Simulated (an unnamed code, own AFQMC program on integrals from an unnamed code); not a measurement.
# H2O2 (singlet): AFQMC on the coupled-cluster ladder at distance O1–O2 = 1.128 Å, cc-pVDZ

How near does AFQMC come to the top of the ladder for H2O2 (singlet)?

Method: cc-pVDZ, frozen cores; program: unnamed code, Gaussian basis, and an in-house AFQMC program on its integrals; all values are calculated.

Plan: PBE (unrestricted); r2SCAN (unrestricted); PBE0 (unrestricted); B3LYP (unrestricted); wB97M-V (unrestricted); B2PLYP (unrestricted); CCSD(T) on RHF; CCSDT(Q) on RHF; Phaseless AFQMC, CISD trial on RHF; Phaseless AFQMC, single-determinant trial on RHF; Free-projection AFQMC, CISD trial on RHF; UHF.

4 further runs of the same task are left out: 4 that didn't finish.

**1. The system**

The geometry derives from a PBE0/def2-TZVP stationary point (not a proven minimum). One bond is set to the value named and the two fragments are kept rigid.

4 atoms, charge 0, spin multiplicity 1.

Atoms are counted from 1 here; the program's logs count them from 0.

Bond lengths: O1–O2 1.128 Å, O1–H3 0.963 Å, O2–H4 0.963 Å. Angles: O2–O1–H3 99.3°, O1–O2–H4 99.3°.

**2. PBE (unrestricted)**

Contents of in.yaml:

```yaml
crystal:
  periodic: [false, false, false]
  atoms:
    - {symbol: O, position_ang: [0.000000, -0.110569, 0.553056]}
    - {symbol: O, position_ang: [0.000000, 0.110569, -0.553056]}
    - {symbol: H, position_ang: [0.000000, 0.791070, 0.892081]}
    - {symbol: H, position_ang: [0.000000, -0.791070, -0.892081]}
basis:
  gaussian: {orbitals: cc-pVDZ}
magnetization: {spin_polarized: true, initial_magnetization: 0}
hamiltonian: {xc: {name: PBE}}
output: {orbitals: {seedname: orbitals}}
```

The run is started by

```sh
$ dft run in.yaml --threads 1 --pin off --events-out ev --progress --plain --max-ram 1382MiB
```

Standard output:

```text
Functional definition: PBE
  name "PBE"
  cite "Perdew, Burke & Ernzerhof, Phys. Rev. Lett. 77, 3865 (1996) doi:10.1103/PhysRevLett.77.3865"
  parent pbe
  parameter kappa = 0.804
  parameter beta = 0.06672455060314922
  exchange = pbe_x(kappa = kappa, mu = beta*pi^2/3)
  correlation = pbe_c(beta = beta)
386 factors; their error is unknown
mean field evaluation 1: about -4112.4338 eV, gradient 3.3e1 eV
mean field evaluation 2: about -4108.2085 eV, gradient 4.9e1 eV
mean field evaluation 4: about -4116.2605 eV, gradient 2.6e-1 eV
mean field evaluation 8: about -4116.2346 eV, gradient 1.3e-3 eV
mean field -4116.23456284 eV, -151.2688301002 hartree, gradient 1.3e-6 eV, S^2 0.000000; 0 other end points of the search recorded, 0 dependent functions left out
reference -4116.23457901 eV, -151.2688306947 hartree; 9, 9 occupied and 29, 29 virtual orbitals, 386 factors
Total energy: -4116.23457901 eV, -151.2688306947 hartree
```

Run time: 0.45 s. Hardware: 1 thread of AMD EPYC 7R13 (Zen 3), shared host.

From the report: ⟨S²⟩ of the determinant 0.000 (pure singlet: 0.00).

**3. r2SCAN (unrestricted)**

Edit in.yaml of step 2 so:

```diff
@@ -10,3 +10,2 @@
 magnetization: {spin_polarized: true, initial_magnetization: 0}
-hamiltonian: {xc: {name: PBE}}
-output: {orbitals: {seedname: orbitals}}
+hamiltonian: {xc: {name: r2SCAN}}
```

The command is unchanged.

Standard output:

```text
Functional definition: r2SCAN
  name "r2SCAN"
  cite "Furness, Kaplan, Ning, Perdew & Sun, J. Phys. Chem. Lett. 11, 8208 (2020) doi:10.1021/acs.jpclett.0c02405"
  cite "Furness, Kaplan, Ning, Perdew & Sun, J. Phys. Chem. Lett. 11, 9248 (2020) doi:10.1021/acs.jpclett.0c03077"
  parent r2scan
  parameter k0 = 0.174
  parameter k1 = 0.065
  parameter a1 = 4.9479
  exchange = r2scan_x(k0 = k0, k1 = k1, a1 = a1)
  correlation = r2scan_c
386 factors; their error is unknown
mean field evaluation 1: about -4115.3893 eV, gradient 3.0e1 eV
mean field evaluation 2: about -4113.5184 eV, gradient 3.9e1 eV
mean field evaluation 4: about -4118.5388 eV, gradient 1.6e-1 eV
mean field evaluation 8: about -4118.5160 eV, gradient 5.6e-2 eV
mean field -4118.51596419 eV, -151.3526700537 hartree, gradient 3.9e-5 eV, S^2 0.000000; 0 other end points of the search recorded, 0 dependent functions left out
reference -4118.51596956 eV, -151.3526702509 hartree; 9, 9 occupied and 29, 29 virtual orbitals, 386 factors
Total energy: -4118.51596956 eV, -151.3526702509 hartree
```

Run time: 1.3 s. Hardware: 1 thread of AMD EPYC 7R13 (Zen 3), shared host.

From the report: ⟨S²⟩ of the determinant 0.000 (pure singlet: 0.00).

**4. PBE0 (unrestricted)**

Edit in.yaml of step 3 so:

```diff
@@ -10,2 +10,3 @@
 magnetization: {spin_polarized: true, initial_magnetization: 0}
-hamiltonian: {xc: {name: r2SCAN}}
+hamiltonian: {xc: {name: PBE0}}
+output: {orbitals: {seedname: orbitals}}
```

The command is unchanged.

Standard output:

```text
Functional definition: PBE0
  name "PBE0"
  cite "Adamo & Barone, J. Chem. Phys. 110, 6158 (1999) doi:10.1063/1.478522"
  cite "Perdew, Burke & Ernzerhof, Phys. Rev. Lett. 77, 3865 (1996) doi:10.1103/PhysRevLett.77.3865"
  parent pbe
  parameter a = 0.25
  parameter kappa = 0.804
  parameter beta = 0.06672455060314922
  exchange = (1 - a)*pbe_x(kappa = kappa, mu = beta*pi^2/3) + a*exact_x
  correlation = pbe_c(beta = beta)
348 factors; integrals over basis functions are off by at most 1.4e-3 eV
mean field evaluation 1: about -4113.7655 eV, gradient 2.7e1 eV
mean field evaluation 2: about -4113.4903 eV, gradient 2.9e1 eV
mean field evaluation 4: about -4116.2554 eV, gradient 9.9e-2 eV
mean field evaluation 8: about -4116.4424 eV, gradient 1.3e-2 eV
mean field -4116.44240767 eV, -151.2764682571 hartree, gradient 1.3e-5 eV, S^2 0.000000; 0 other end points of the search recorded, 0 dependent functions left out
reference -4116.44242013 eV, -151.2764687151 hartree; 9, 9 occupied and 29, 29 virtual orbitals, 348 factors
Total energy: -4116.44242013 eV, -151.2764687151 hartree
```

It took 0.67 s on 1 thread of AMD EPYC 7R13 (Zen 3), shared host.

From the report: ⟨S²⟩ of the determinant 0.000 (pure singlet: 0.00).

**5. B3LYP (unrestricted)**

Edit in.yaml of step 4 so:

```diff
@@ -10,3 +10,2 @@
 magnetization: {spin_polarized: true, initial_magnetization: 0}
-hamiltonian: {xc: {name: PBE0}}
-output: {orbitals: {seedname: orbitals}}
+hamiltonian: {xc: {name: B3LYP}}
```

The command is unchanged.

Standard output:

```text
Functional definition: B3LYP
  name "B3LYP"
  cite "Stephens, Devlin, Chabalowski & Frisch, J. Phys. Chem. 98, 11623 (1994) doi:10.1021/j100096a001"
  cite "Becke, Phys. Rev. A 38, 3098 (1988) doi:10.1103/PhysRevA.38.3098"
  cite "Lee, Yang & Parr, Phys. Rev. B 37, 785 (1988) doi:10.1103/PhysRevB.37.785"
  cite "Vosko, Wilk & Nusair, Can. J. Phys. 58, 1200 (1980) doi:10.1139/p80-159"
  parameter a0 = 0.2
  parameter ax = 0.72
  parameter ac = 0.81
  exchange = (1 - a0 - ax)*slater_x + ax*b88_x + a0*exact_x
  correlation = (1 - ac)*vwn_rpa_c + ac*lyp_c
348 factors; integrals over basis functions are off by at most 1.4e-3 eV
mean field evaluation 1: about -4117.3537 eV, gradient 3.0e1 eV
mean field evaluation 2: about -4116.2633 eV, gradient 3.6e1 eV
mean field evaluation 4: about -4120.3880 eV, gradient 1.4e-1 eV
mean field evaluation 8: about -4120.5366 eV, gradient 1.1e-2 eV
mean field -4120.53665278 eV, -151.4269289895 hartree, gradient 7.0e-6 eV, S^2 0.000000; 0 other end points of the search recorded, 0 dependent functions left out
reference -4120.53676778 eV, -151.4269332158 hartree; 9, 9 occupied and 29, 29 virtual orbitals, 348 factors
Total energy: -4120.53676778 eV, -151.4269332158 hartree
```

Wall time 0.86 s (1 thread of AMD EPYC 7R13 (Zen 3), shared host).

From the report: ⟨S²⟩ of the determinant 0.000 (pure singlet: 0.00).

**6. wB97M-V (unrestricted)**

Edit in.yaml of step 5 so:

```diff
@@ -10,2 +10,3 @@
 magnetization: {spin_polarized: true, initial_magnetization: 0}
-hamiltonian: {xc: {name: B3LYP}}
+hamiltonian: {xc: {name: wB97M-V}}
+output: {orbitals: {seedname: orbitals}}
```

Same command.

Standard output:

```text
Functional definition: wB97M-V
  name "wB97M-V"
  cite "Mardirossian & Head-Gordon, J. Chem. Phys. 144, 214110 (2016) doi:10.1063/1.4952647"
  cite "Becke, J. Chem. Phys. 107, 8554 (1997) doi:10.1063/1.475007"
  cite "Vydrov & Van Voorhis, J. Chem. Phys. 133, 244103 (2010) doi:10.1063/1.3521275"
  # Of w^i u^j: cxij and so on, Table III.
  parameter omega = 0.3/bohr
  parameter cx = 0.15
  parameter cx01 = 1.007
  parameter cx10 = 0.259
  parameter css00 = 0.443
  parameter css04 = -1.437
  parameter css10 = -4.535
  parameter css20 = -3.390
  parameter css43 = 4.278
  parameter cos00 = 1.000
  parameter cos10 = 1.358
  parameter cos20 = 2.924
  parameter cos21 = -8.812
  parameter cos60 = -1.390
  parameter cos61 = 9.142
  parameter b = 6.0
  parameter c = 0.01
  gx(w, u) = 1 - cx + cx01*u + cx10*w
  gss(w, u) = css00 + css04*u^4 + css10*w + css20*w^2 + css43*w^4*u^3
  gos(w, u) = cos00 + cos10*w + (cos20 + cos21*u)*w^2 + (cos60 + cos61*u)*w^6
  exchange = spin_sum(e_x_unif_sr(omega)*gx(b97_w, b97_u_x)) + cx*exact_x_sr(omega) + exact_x_lr(omega)
  correlation = spin_sum(e_c_pw_mod_same_spin*gss(b97_w, b97_u_same))
      + integral(e_c_pw_mod_opposite_spin*gos(b97_w_opposite, b97_u_opposite)) + vv10(b, c)
348 factors; integrals over basis functions are off by at most 1.4e-3 eV
90 factors; integrals over basis functions are off by at most 4.7e-6 eV
mean field evaluation 1: about -4117.2222 eV, gradient 2.3e1 eV
mean field evaluation 2: about -4118.2731 eV, gradient 1.7e1 eV
mean field evaluation 4: about -4119.1987 eV, gradient 2.4e-1 eV
mean field evaluation 8: about -4119.3088 eV, gradient 5.2e-3 eV
mean field evaluation 16: about -4119.3088 eV, gradient 4.0e-5 eV
mean field -4119.30879616 eV, -151.3818060911 hartree, gradient 4.0e-5 eV, S^2 0.000000; 0 other end points of the search recorded, 0 dependent functions left out
reference -4119.30881644 eV, -151.3818068362 hartree; 9, 9 occupied and 29, 29 virtual orbitals, 348 factors
Total energy: -4119.30881644 eV, -151.3818068362 hartree
```

It took 3.3 s on 1 thread of AMD EPYC 7R13 (Zen 3), shared host.

From the report: ⟨S²⟩ of the determinant 0.000 (pure singlet: 0.00).

**7. B2PLYP (unrestricted)**

Edit in.yaml of step 6 so:

```diff
@@ -10,3 +10,3 @@
 magnetization: {spin_polarized: true, initial_magnetization: 0}
-hamiltonian: {xc: {name: wB97M-V}}
-output: {orbitals: {seedname: orbitals}}
+hamiltonian: {xc: {name: B2PLYP}}
+correlation: {electrons: outside_noble_gas}
```

Same command.

Standard output:

```text
Functional definition: B2PLYP
  name "B2PLYP"
  cite "Grimme, J. Chem. Phys. 124, 034108 (2006) doi:10.1063/1.2148954"
  cite "Becke, Phys. Rev. A 38, 3098 (1988) doi:10.1103/PhysRevA.38.3098"
  cite "Lee, Yang & Parr, Phys. Rev. B 37, 785 (1988) doi:10.1103/PhysRevB.37.785"
  parameter a = 0.53
  parameter c = 0.27
  exchange = (1 - a)*b88_x + a*exact_x
  correlation = (1 - c)*lyp_c + c*(mp2_os + mp2_ss)
348 factors; integrals over basis functions are off by at most 1.4e-3 eV
mean field evaluation 1: about -4112.0220 eV, gradient 2.3e1 eV
mean field evaluation 2: about -4112.0647 eV, gradient 2.3e1 eV
mean field evaluation 4: about -4113.8351 eV, gradient 1.6e0 eV
mean field evaluation 8: about -4113.8451 eV, gradient 1.5e-2 eV
mean field evaluation 16: about -4113.8451 eV, gradient 5.8e-6 eV
mean field -4113.84507879 eV, -151.1810181813 hartree, gradient 3.2e-6 eV, S^2 0.000000; 0 other end points of the search recorded, 0 dependent functions left out
2 core orbitals not correlated: weight in the atoms' cores, before any rotation towards them, 1.000 or more for the frozen orbitals, at most 0.000 for the correlated occupied ones
reference -4113.84515278 eV, -151.1810209004 hartree; 7, 7 occupied and 29, 29 virtual orbitals, 348 factors
second order -11.76842871 eV of doubles, -0.00000000 eV of singles
Total energy: -4117.02262854 eV, -151.2977909805 hartree
```

Wall time 0.88 s (1 thread of AMD EPYC 7R13 (Zen 3), shared host).

From the report: ⟨S²⟩ of the determinant 0.000 (pure singlet: 0.00).

**8. CCSD(T) on RHF**

Edit in.yaml of step 7 so:

```diff
@@ -9,4 +9,3 @@
   gaussian: {orbitals: cc-pVDZ}
-magnetization: {spin_polarized: true, initial_magnetization: 0}
-hamiltonian: {xc: {name: B2PLYP}}
-correlation: {electrons: outside_noble_gas}
+magnetization: {spin_polarized: false}
+correlation: {method: ccsd_t, electrons: outside_noble_gas, hamiltonian_folder: ham}
```

The command is unchanged.

Standard output:

```text
Functional definition: HF
  name "HF"
  cite "Fock, Z. Phys. 61, 126 (1930) doi:10.1007/BF01340294"
  parent pbe
  exchange = exact_x
  correlation = 0
348 factors; integrals over basis functions are off by at most 1.4e-3 eV
mean field evaluation 1: about -4099.0762 eV, gradient 2.4e1 eV
mean field evaluation 2: about -4099.0782 eV, gradient 2.4e1 eV
mean field evaluation 4: about -4100.1977 eV, gradient 2.2e0 eV
mean field evaluation 8: about -4100.2089 eV, gradient 2.6e-5 eV
mean field evaluation 16: about -4100.2082 eV, gradient 4.7e-1 eV
mean field -4100.20887599 eV, -150.6798969713 hartree, gradient 1.2e-6 eV, S^2 0.000000; 0 other end points of the search recorded, 0 dependent functions left out
2 core orbitals not correlated: weight in the atoms' cores, before any rotation towards them, 1.000 or more for the frozen orbitals, at most 0.000 for the correlated occupied ones
reference -4100.20887599 eV, -150.6798969713 hartree; 7, 7 occupied and 29, 29 virtual orbitals, 348 factors
second order -9.96408952 eV of doubles, -0.00000000 eV of singles
cycle   1  -10.15796520 eV  change   -1.9e-1 eV  update   4.3e-2
cycle   2  -10.34743776 eV  change   -1.9e-1 eV  update   1.3e-2
cycle   3  -10.36867113 eV  change   -2.1e-2 eV  update   3.9e-3
cycle   4  -10.36799619 eV  change    6.7e-4 eV  update   8.1e-4
cycle   5  -10.36834777 eV  change   -3.5e-4 eV  update   2.6e-4
cycle   6  -10.36831783 eV  change    3.0e-5 eV  update   1.0e-4
cycle   7  -10.36827175 eV  change    4.6e-5 eV  update   3.2e-5
cycle   8  -10.36827472 eV  change   -3.0e-6 eV  update   8.1e-6
perturbative correction -0.17086343 eV, -0.0062791153 hartree
Total energy: -4110.74801414 eV, -151.0672031546 hartree
```

Wall time 0.37 s (1 thread of AMD EPYC 7R13 (Zen 3), shared host).

From the report: correlation -10.5391 eV; T1 0.006; largest double amplitude 0.03.

This run also writes the integrals to the folder ham.

[end of part 1 of 2]
